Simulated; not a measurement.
**H2SO (triplet): PBE0, B3LYP, wB97M-V over a scan of the distance O1–H3 along a hydrogen transfer, cc-pVDZ**

How well do these functionals follow the top wave-function level for H2SO (triplet) over a scan of the distance O1–H3 along a hydrogen transfer?

Program: an electronic-structure code, Gaussian basis. Level of theory: cc-pVDZ, all electrons in the functionals. These are calculated values, not measurements.

Plan: PBE0, B3LYP, wB97M-V, at 0.892 Å; 0.960 Å; 1.006 Å; 1.052 Å; 1.098 Å; 1.144 Å; 1.190 Å; 1.236 Å; 1.282 Å.

11 further runs of the same task are left out: 11 that didn't finish.

## (1) The system

The geometry derives from fragments relaxed apart (PBE0/def2-TZVP) and kept rigid, so it is no stationary point. A hydrogen atom is moved between rigid fragments.

4 atoms, charge 0, spin multiplicity 3.

Atoms are counted from 1 here; the program's logs count them from 0.

Bond lengths: O1–H2 0.960 Å, O1–H3 0.960 Å. Angles: H2–O1–H3 105.1°.

No dispersion term is added; wB97M-V holds VV10 nonlocal correlation. B3LYP takes the VWN-RPA correlation.

The geometry shown and the zero of energy belong to the point 0.960 Å. The yardstick, UCCSDT(Q), and other wave-function levels (R restricted, U unrestricted, valence and pair active spaces) come from earlier runs.

## (2) PBE0, 0.892 Å

Input file in.yaml:

```yaml
crystal:
  periodic: [false, false, false]
  atoms:
    - {symbol: O, position_ang: [-0.826173, -0.231644, 0.000000]}
    - {symbol: H, position_ang: [-1.075482, 0.694932, 0.000000]}
    - {symbol: H, position_ang: [0.065827, -0.231644, 0.000000]}
    - {symbol: S, position_ang: [1.835827, -0.231644, 0.000000]}
basis:
  gaussian: {orbitals: cc-pVDZ}
magnetization: {spin_polarized: true, initial_magnetization: 2}
hamiltonian: {xc: {name: PBE0}}
output: {forces: true, orbitals: {seedname: orbitals}}
```

On the command line:

```bash
dft run in.yaml --threads 1 --pin off --events-out ev --progress --plain --max-ram 2393MiB
```

Log (excerpt; [...] marks lines left out):

```text
Functional definition: PBE0
  name "PBE0"
  cite "Adamo & Barone, J. Chem. Phys. 110, 6158 (1999) doi:10.1063/1.478522"
  cite "Perdew, Burke & Ernzerhof, Phys. Rev. Lett. 77, 3865 (1996) doi:10.1103/PhysRevLett.77.3865"
  parent pbe
[...]
407 factors; integrals over basis functions are off by at most 1.5e-3 eV
[...]
mean field -12905.99021048 eV, -474.2863922409 hartree, gradient 8.4e-6 eV, S^2 2.003556; 3 other end points of the search recorded, 0 dependent functions left out
[...]
reference -12905.99022669 eV, -474.2863928364 hartree; 14, 12 occupied and 28, 30 virtual orbitals, 407 factors
Total energy: -12905.99022669 eV, -474.2863928364 hartree
Atom 0 at    -0.826173    -0.231644     0.000000 Å, force    -6.092309    -0.169405    -0.000000 eV/Å
Atom 1 at    -1.075482     0.694932     0.000000 Å, force    -0.023073     0.307288     0.000000 eV/Å
Atom 2 at     0.065827    -0.231644     0.000000 Å, force     4.621482    -0.238573     0.000000 eV/Å
Atom 3 at     1.835827    -0.231644     0.000000 Å, force     1.493901     0.100690    -0.000000 eV/Å
Dipole moment:     0.120838     0.314905     0.000000 e Å
```

Run time: 3.1 s. Hardware: 1 thread of Arm Neoverse V2, shared host.

From the report: ⟨S²⟩ of the determinant 2.004 (pure triplet: 2.00).

## (3) PBE0, 0.960 Å

Input file in.yaml:

```yaml
crystal:
  periodic: [false, false, false]
  atoms:
    - {symbol: O, position_ang: [-0.843055, -0.231644, 0.000000]}
    - {symbol: H, position_ang: [-1.092364, 0.694932, 0.000000]}
    - {symbol: H, position_ang: [0.116474, -0.231644, 0.000000]}
    - {symbol: S, position_ang: [1.818945, -0.231644, 0.000000]}
basis:
  gaussian: {orbitals: cc-pVDZ}
magnetization: {spin_polarized: true, initial_magnetization: 2}
hamiltonian: {xc: {name: PBE0}}
output: {orbitals: {seedname: orbitals}}
```

Same command.

Log (excerpt; [...] marks lines left out):

```text
Functional definition: PBE0
  name "PBE0"
  cite "Adamo & Barone, J. Chem. Phys. 110, 6158 (1999) doi:10.1063/1.478522"
  cite "Perdew, Burke & Ernzerhof, Phys. Rev. Lett. 77, 3865 (1996) doi:10.1103/PhysRevLett.77.3865"
  parent pbe
[...]
409 factors; integrals over basis functions are off by at most 1.4e-3 eV
[...]
mean field -12906.14704447 eV, -474.2921557835 hartree, gradient 6.3e-6 eV, S^2 2.004348; 3 other end points of the search recorded, 0 dependent functions left out
reference -12906.14706063 eV, -474.2921563775 hartree; 14, 12 occupied and 28, 30 virtual orbitals, 409 factors
Total energy: -12906.14706063 eV, -474.2921563775 hartree
```

Wall time 2.7 s (1 thread of Arm Neoverse V2, shared host).

From the report: ⟨S²⟩ of the determinant 2.004 (pure triplet: 2.00).

## (4) PBE0, 1.006 Å

Input file in.yaml:

```yaml
crystal:
  periodic: [false, false, false]
  atoms:
    - {symbol: O, position_ang: [-0.854673, -0.231644, 0.000000]}
    - {symbol: H, position_ang: [-1.103982, 0.694932, 0.000000]}
    - {symbol: H, position_ang: [0.151327, -0.231644, 0.000000]}
    - {symbol: S, position_ang: [1.807327, -0.231644, 0.000000]}
basis:
  gaussian: {orbitals: cc-pVDZ}
magnetization: {spin_polarized: true, initial_magnetization: 2}
hamiltonian: {xc: {name: PBE0}}
output: {forces: true, orbitals: {seedname: orbitals}}
```

The command is unchanged.

Log:

```text
Functional definition: PBE0
  name "PBE0"
  cite "Adamo & Barone, J. Chem. Phys. 110, 6158 (1999) doi:10.1063/1.478522"
  cite "Perdew, Burke & Ernzerhof, Phys. Rev. Lett. 77, 3865 (1996) doi:10.1103/PhysRevLett.77.3865"
  parent pbe
  parameter a = 0.25
  parameter kappa = 0.804
  parameter beta = 0.06672455060314922
  exchange = (1 - a)*pbe_x(kappa = kappa, mu = beta*pi^2/3) + a*exact_x
  correlation = pbe_c(beta = beta)
409 factors; integrals over basis functions are off by at most 1.4e-3 eV
mean field evaluation 1: about -12901.2875 eV, gradient 3.5e1 eV
mean field evaluation 2: about -12854.4025 eV, gradient 9.0e1 eV
mean field evaluation 4: about -12905.7018 eV, gradient 5.7e0 eV
mean field evaluation 8: about -12905.9201 eV, gradient 3.3e-1 eV
mean field evaluation 16: about -12906.0030 eV, gradient 1.6e0 eV
mean field evaluation 32: about -12906.1228 eV, gradient 2.2e-6 eV
mean field -12906.12283368 eV, -474.2912660534 hartree, gradient 2.2e-6 eV, S^2 2.005242; 3 other end points of the search recorded, 0 dependent functions left out
the calculation of the forces begins
reference -12906.12284983 eV, -474.2912666469 hartree; 14, 12 occupied and 28, 30 virtual orbitals, 409 factors
Total energy: -12906.12284983 eV, -474.2912666469 hartree
Atom 0 at    -0.854673    -0.231644     0.000000 Å, force    -0.305716    -0.382633     0.000000 eV/Å
Atom 1 at    -1.103982     0.694932     0.000000 Å, force     0.047288     0.471560    -0.000000 eV/Å
Atom 2 at     0.151327    -0.231644     0.000000 Å, force    -1.318678    -0.240400    -0.000000 eV/Å
Atom 3 at     1.807327    -0.231644     0.000000 Å, force     1.577107     0.151473    -0.000000 eV/Å
Dipole moment:     0.090447     0.307284     0.000000 e Å
```

It took 3 s on 1 thread of Arm Neoverse V2, shared host.

From the report: ⟨S²⟩ of the determinant 2.005 (pure triplet: 2.00).

From 0.960 Å: +0.6 kcal/mol.

## (5) PBE0, 1.052 Å

Input file in.yaml:

```yaml
crystal:
  periodic: [false, false, false]
  atoms:
    - {symbol: O, position_ang: [-0.866173, -0.231644, 0.000000]}
    - {symbol: H, position_ang: [-1.115482, 0.694932, 0.000000]}
    - {symbol: H, position_ang: [0.185827, -0.231644, 0.000000]}
    - {symbol: S, position_ang: [1.795827, -0.231644, 0.000000]}
basis:
  gaussian: {orbitals: cc-pVDZ}
magnetization: {spin_polarized: true, initial_magnetization: 2}
hamiltonian: {xc: {name: PBE0}}
output: {orbitals: {seedname: orbitals}}
```

The command is unchanged.

Log (excerpt; [...] marks lines left out):

```text
Functional definition: PBE0
  name "PBE0"
  cite "Adamo & Barone, J. Chem. Phys. 110, 6158 (1999) doi:10.1063/1.478522"
  cite "Perdew, Burke & Ernzerhof, Phys. Rev. Lett. 77, 3865 (1996) doi:10.1103/PhysRevLett.77.3865"
  parent pbe
[...]
410 factors; integrals over basis functions are off by at most 1.6e-3 eV
[...]
mean field -12906.03652039 eV, -474.2880940987 hartree, gradient 6.1e-6 eV, S^2 2.006449; 3 other end points of the search recorded, 0 dependent functions left out
reference -12906.03653653 eV, -474.2880946916 hartree; 14, 12 occupied and 28, 30 virtual orbitals, 410 factors
Total energy: -12906.03653653 eV, -474.2880946916 hartree
```

It took 2.7 s on 1 thread of Arm Neoverse V2, shared host.

From the report: ⟨S²⟩ of the determinant 2.006 (pure triplet: 2.00).

From 0.960 Å: +2.5 kcal/mol.

## (6) PBE0, 1.098 Å

Input file in.yaml:

```yaml
crystal:
  periodic: [false, false, false]
  atoms:
    - {symbol: O, position_ang: [-0.877673, -0.231644, 0.000000]}
    - {symbol: H, position_ang: [-1.126982, 0.694932, 0.000000]}
    - {symbol: H, position_ang: [0.220327, -0.231644, 0.000000]}
    - {symbol: S, position_ang: [1.784327, -0.231644, 0.000000]}
basis:
  gaussian: {orbitals: cc-pVDZ}
magnetization: {spin_polarized: true, initial_magnetization: 2}
hamiltonian: {xc: {name: PBE0}}
output: {forces: true, orbitals: {seedname: orbitals}}
```

The command is unchanged.

Log:

```text
Functional definition: PBE0
  name "PBE0"
  cite "Adamo & Barone, J. Chem. Phys. 110, 6158 (1999) doi:10.1063/1.478522"
  cite "Perdew, Burke & Ernzerhof, Phys. Rev. Lett. 77, 3865 (1996) doi:10.1103/PhysRevLett.77.3865"
  parent pbe
  parameter a = 0.25
  parameter kappa = 0.804
  parameter beta = 0.06672455060314922
  exchange = (1 - a)*pbe_x(kappa = kappa, mu = beta*pi^2/3) + a*exact_x
  correlation = pbe_c(beta = beta)
410 factors; integrals over basis functions are off by at most 1.6e-3 eV
mean field evaluation 1: about -12900.4384 eV, gradient 3.7e1 eV
mean field evaluation 2: about -12851.4133 eV, gradient 9.4e1 eV
mean field evaluation 4: about -12905.5006 eV, gradient 3.3e0 eV
mean field evaluation 8: about -12905.6276 eV, gradient 9.4e-1 eV
mean field evaluation 16: about -12905.7483 eV, gradient 1.9e0 eV
mean field evaluation 32: about -12905.9162 eV, gradient 2.4e-7 eV
mean field -12905.91623233 eV, -474.2836735939 hartree, gradient 1.3e-7 eV, S^2 2.007893; 4 other end points of the search recorded, 0 dependent functions left out
the calculation of the forces begins
reference -12905.91624844 eV, -474.2836741861 hartree; 14, 12 occupied and 28, 30 virtual orbitals, 410 factors
Total energy: -12905.91624844 eV, -474.2836741861 hartree
Atom 0 at    -0.877673    -0.231644     0.000000 Å, force     1.192312    -0.534011     0.000000 eV/Å
Atom 1 at    -1.126982     0.694932     0.000000 Å, force     0.063434     0.609573    -0.000000 eV/Å
Atom 2 at     0.220327    -0.231644     0.000000 Å, force    -2.822532    -0.263359    -0.000000 eV/Å
Atom 3 at     1.784327    -0.231644     0.000000 Å, force     1.566786     0.187797     0.000000 eV/Å
Dipole moment:     0.042427     0.304677    -0.000000 e Å
```

Run time: 3.5 s. Hardware: 1 thread of Arm Neoverse V2, shared host.

From the report: ⟨S²⟩ of the determinant 2.008 (pure triplet: 2.00).

From 0.960 Å: +5.3 kcal/mol.

## (7) PBE0, 1.144 Å

Input file in.yaml:

```yaml
crystal:
  periodic: [false, false, false]
  atoms:
    - {symbol: O, position_ang: [-0.889173, -0.231644, 0.000000]}
    - {symbol: H, position_ang: [-1.138482, 0.694932, 0.000000]}
    - {symbol: H, position_ang: [0.254827, -0.231644, 0.000000]}
    - {symbol: S, position_ang: [1.772827, -0.231644, 0.000000]}
basis:
  gaussian: {orbitals: cc-pVDZ}
magnetization: {spin_polarized: true, initial_magnetization: 2}
hamiltonian: {xc: {name: PBE0}}
output: {orbitals: {seedname: orbitals}}
```

Same command.

Log (excerpt; [...] marks lines left out):

```text
Functional definition: PBE0
  name "PBE0"
  cite "Adamo & Barone, J. Chem. Phys. 110, 6158 (1999) doi:10.1063/1.478522"
  cite "Perdew, Burke & Ernzerhof, Phys. Rev. Lett. 77, 3865 (1996) doi:10.1103/PhysRevLett.77.3865"
  parent pbe
[...]
411 factors; integrals over basis functions are off by at most 1.4e-3 eV
[...]
mean field -12905.78243790 eV, -474.2787567391 hartree, gradient 4.6e-6 eV, S^2 2.009322; 4 other end points of the search recorded, 0 dependent functions left out
reference -12905.78245398 eV, -474.2787573304 hartree; 14, 12 occupied and 28, 30 virtual orbitals, 411 factors
Total energy: -12905.78245398 eV, -474.2787573304 hartree
```

Wall time 2.7 s (1 thread of Arm Neoverse V2, shared host).

From the report: ⟨S²⟩ of the determinant 2.009 (pure triplet: 2.00).

From 0.960 Å: +8.4 kcal/mol.

Orbitals, density, ELF and potential are computed afterwards from the orbital file.

Frontier orbitals at PBE0/cc-pVDZ (alpha spin), with the share of their density that lies nearest to each atom:

```
orbital  energy (eV)                    lies on
 HOMO-1        -8.98  S4 55 %; O1 30 %; H3 11 %
   HOMO        -8.12                    S4 94 %
   LUMO         2.10   H2 71 %; O1 19 %; H3 7 %
```

ELF in a plane through or near 4 of the atoms.

Ten even steps from ' ' (0.00) to '@' (0.98):
```
                                                        
                                                        
                                                        
          ....----::..                                  
        ::==**####**==        ::====--..                
      ::==**%%%%%%##++..    ::==####++--..              
      --**##%%@@@@%%**::....==##%%%%##==..              
    ..==**%%@@@@@@@@##++--==**##%%%%##==..              
    ..==**%%@@##**%%%%**######**::**##==..              
    ..==**%%##--::--**##@@%%%%##::**##==..              
      --**##****%%++--######++++%%@@@@%%++..            
      --**##%%--::..**##====::--@@@@@@@@##::            
      --**%%%%##%%%%%%##::..  ::%%@@@@%%##::            
      --++##@@@@@@@@@@##::      ##%%%%%%##..            
      ::==##%%@@@@@@%%##::      --**####==              
      ..--**##%%%%%%%%##::        ::--::                
        ..::==******++==..                              
            ..------::..                                
                                                        
                                                        
```
The map spans 8.8 Å across and 6.1 Å up, centred on the molecule. Atoms in the plane (x, y in Å): O1 (0.8, 0.4), H2 (1.3, -0.4), H3 (-0.3, 0.2), S4 (-1.8, -0.1).

log10 of the density (e/Å³) in the same plane.

Ten even steps from ' ' (-4.0) to '@' (1.9):
```
                                                        
              ......                                    
        ......::::::......  ........                    
      ....::::::--::::::..::::::--::::::..              
    ..::------======--------==========--::..            
  ..::----====================++++++++==--..            
  ..::--====++++++++++++==++++******++++==::..          
..::::--==++++********++++++**######**++==--..          
..::--==++++****************####%%##**++==--::          
..::--==++****######********####%%##**++==--::          
..::--==++****%%@@%%************####****++--::..        
..::--==++++**##%%##****++++++++******++==--::..        
..::--====++**********++++====++++**++++==::..          
  ..::--==++++********++==========++====--::..          
  ..::--====++++++++++====--------==------..            
  ....----======++======----::::::::::::::..            
    ..::::--------------::::..........                  
      ....::::::----::::....                            
        ......::::::....                                
              ......                                    
```
The map spans 8.8 Å across and 6.1 Å up, centred on the molecule. Atoms in the plane (x, y in Å): O1 (0.8, 0.4), H2 (1.3, -0.4), H3 (-0.3, 0.2), S4 (-1.8, -0.1).

On the surface of density 0.002 e/bohr³ the electrostatic potential runs from -1.26 V near O1 to 2.32 V near H2.

The spin density lies nearest to S4 73 %; O1 18 %; H3 7 %.

## (8) PBE0, 1.190 Å

Input file in.yaml:

```yaml
crystal:
  periodic: [false, false, false]
  atoms:
    - {symbol: O, position_ang: [-0.900673, -0.231644, 0.000000]}
    - {symbol: H, position_ang: [-1.149982, 0.694932, 0.000000]}
    - {symbol: H, position_ang: [0.289327, -0.231644, 0.000000]}
    - {symbol: S, position_ang: [1.761327, -0.231644, 0.000000]}
basis:
  gaussian: {orbitals: cc-pVDZ}
magnetization: {spin_polarized: true, initial_magnetization: 2}
hamiltonian: {xc: {name: PBE0}}
output: {forces: true, orbitals: {seedname: orbitals}}
```

Launched as before.

Log:

```text
Functional definition: PBE0
  name "PBE0"
  cite "Adamo & Barone, J. Chem. Phys. 110, 6158 (1999) doi:10.1063/1.478522"
  cite "Perdew, Burke & Ernzerhof, Phys. Rev. Lett. 77, 3865 (1996) doi:10.1103/PhysRevLett.77.3865"
  parent pbe
  parameter a = 0.25
  parameter kappa = 0.804
  parameter beta = 0.06672455060314922
  exchange = (1 - a)*pbe_x(kappa = kappa, mu = beta*pi^2/3) + a*exact_x
  correlation = pbe_c(beta = beta)
410 factors; integrals over basis functions are off by at most 1.6e-3 eV
mean field evaluation 1: about -12899.2919 eV, gradient 3.8e1 eV
mean field evaluation 2: about -12847.2639 eV, gradient 9.9e1 eV
mean field evaluation 4: about -12904.6131 eV, gradient 1.1e1 eV
mean field evaluation 8: about -12905.2772 eV, gradient 6.1e-1 eV
mean field evaluation 16: about -12905.3441 eV, gradient 2.4e0 eV
mean field evaluation 32: about -12905.6192 eV, gradient 8.7e-2 eV
mean field -12905.64803071 eV, -474.2738173662 hartree, gradient 2.9e-6 eV, S^2 2.010367; 4 other end points of the search recorded, 0 dependent functions left out
the calculation of the forces begins
reference -12905.64804677 eV, -474.2738179563 hartree; 14, 12 occupied and 28, 30 virtual orbitals, 410 factors
Total energy: -12905.64804677 eV, -474.2738179563 hartree
Atom 0 at    -0.900673    -0.231644     0.000000 Å, force     1.160925    -0.655891    -0.000000 eV/Å
Atom 1 at    -1.149982     0.694932     0.000000 Å, force     0.029495     0.742517     0.000000 eV/Å
Atom 2 at     0.289327    -0.231644     0.000000 Å, force    -2.878478    -0.300981     0.000000 eV/Å
Atom 3 at     1.761327    -0.231644     0.000000 Å, force     1.688058     0.214355    -0.000000 eV/Å
Dipole moment:    -0.029883     0.304876    -0.000000 e Å
```

Wall time 2.8 s (1 thread of Arm Neoverse V2, shared host).

From the report: ⟨S²⟩ of the determinant 2.010 (pure triplet: 2.00).

From 0.960 Å: +11.5 kcal/mol.

## (9) PBE0, 1.236 Å

Input file in.yaml:

```yaml
crystal:
  periodic: [false, false, false]
  atoms:
    - {symbol: O, position_ang: [-0.912173, -0.231644, 0.000000]}
    - {symbol: H, position_ang: [-1.161482, 0.694932, 0.000000]}
    - {symbol: H, position_ang: [0.323827, -0.231644, 0.000000]}
    - {symbol: S, position_ang: [1.749827, -0.231644, 0.000000]}
basis:
  gaussian: {orbitals: cc-pVDZ}
magnetization: {spin_polarized: true, initial_magnetization: 2}
hamiltonian: {xc: {name: PBE0}}
output: {orbitals: {seedname: orbitals}}
```

The command is unchanged.

Log (excerpt; [...] marks lines left out):

```text
Functional definition: PBE0
  name "PBE0"
  cite "Adamo & Barone, J. Chem. Phys. 110, 6158 (1999) doi:10.1063/1.478522"
  cite "Perdew, Burke & Ernzerhof, Phys. Rev. Lett. 77, 3865 (1996) doi:10.1103/PhysRevLett.77.3865"
  parent pbe
[...]
410 factors; integrals over basis functions are off by at most 1.5e-3 eV
[...]
mean field -12905.51785282 eV, -474.2690334170 hartree, gradient 5.0e-6 eV, S^2 2.010731; 5 other end points of the search recorded, 0 dependent functions left out
reference -12905.51786884 eV, -474.2690340059 hartree; 14, 12 occupied and 28, 30 virtual orbitals, 410 factors
Total energy: -12905.51786884 eV, -474.2690340059 hartree
```

Wall time 3.8 s (1 thread of Arm Neoverse V2, shared host).

From the report: ⟨S²⟩ of the determinant 2.011 (pure triplet: 2.00).

From 0.960 Å: +14.5 kcal/mol.

## (10) PBE0, 1.282 Å

Input file in.yaml:

```yaml
crystal:
  periodic: [false, false, false]
  atoms:
    - {symbol: O, position_ang: [-0.923673, -0.231644, 0.000000]}
    - {symbol: H, position_ang: [-1.172982, 0.694932, 0.000000]}
    - {symbol: H, position_ang: [0.358327, -0.231644, 0.000000]}
    - {symbol: S, position_ang: [1.738327, -0.231644, 0.000000]}
basis:
  gaussian: {orbitals: cc-pVDZ}
magnetization: {spin_polarized: true, initial_magnetization: 2}
hamiltonian: {xc: {name: PBE0}}
output: {orbitals: {seedname: orbitals}}
```

The command is unchanged.

Log (excerpt; [...] marks lines left out):

```text
Functional definition: PBE0
  name "PBE0"
  cite "Adamo & Barone, J. Chem. Phys. 110, 6158 (1999) doi:10.1063/1.478522"
  cite "Perdew, Burke & Ernzerhof, Phys. Rev. Lett. 77, 3865 (1996) doi:10.1103/PhysRevLett.77.3865"
  parent pbe
[...]
411 factors; integrals over basis functions are off by at most 1.4e-3 eV
[...]
mean field -12905.38858183 eV, -474.2642827957 hartree, gradient 3.9e-6 eV, S^2 2.010370; 5 other end points of the search recorded, 0 dependent functions left out
reference -12905.38859782 eV, -474.2642833832 hartree; 14, 12 occupied and 28, 30 virtual orbitals, 411 factors
Total energy: -12905.38859782 eV, -474.2642833832 hartree
```

It took 4 s on 1 thread of Arm Neoverse V2, shared host.

From the report: ⟨S²⟩ of the determinant 2.010 (pure triplet: 2.00).

From 0.960 Å: +17.5 kcal/mol.

## (11) B3LYP, 0.892 Å

Input file in.yaml:

```yaml
crystal:
  periodic: [false, false, false]
  atoms:
    - {symbol: O, position_ang: [-0.826173, -0.231644, 0.000000]}
    - {symbol: H, position_ang: [-1.075482, 0.694932, 0.000000]}
    - {symbol: H, position_ang: [0.065827, -0.231644, 0.000000]}
    - {symbol: S, position_ang: [1.835827, -0.231644, 0.000000]}
basis:
  gaussian: {orbitals: cc-pVDZ}
magnetization: {spin_polarized: true, initial_magnetization: 2}
hamiltonian: {xc: {name: B3LYP}}
```

Launched as before.

Log (excerpt; [...] marks lines left out):

```text
Functional definition: B3LYP
  name "B3LYP"
  cite "Stephens, Devlin, Chabalowski & Frisch, J. Phys. Chem. 98, 11623 (1994) doi:10.1021/j100096a001"
  cite "Becke, Phys. Rev. A 38, 3098 (1988) doi:10.1103/PhysRevA.38.3098"
  cite "Lee, Yang & Parr, Phys. Rev. B 37, 785 (1988) doi:10.1103/PhysRevB.37.785"
  cite "Vosko, Wilk & Nusair, Can. J. Phys. 58, 1200 (1980) doi:10.1139/p80-159"
[...]
407 factors; integrals over basis functions are off by at most 1.5e-3 eV
[...]
mean field -12912.47171859 eV, -474.5245832706 hartree, gradient 1.7e-6 eV, S^2 2.002926; 3 other end points of the search recorded, 0 dependent functions left out
reference -12912.47188205 eV, -474.5245892775 hartree; 14, 12 occupied and 28, 30 virtual orbitals, 407 factors
Total energy: -12912.47188205 eV, -474.5245892775 hartree
```

Run time: 3 s. Hardware: 1 thread of Arm Neoverse V2, shared host.

From the report: ⟨S²⟩ of the determinant 2.003 (pure triplet: 2.00).

[end of part 1 of 3]
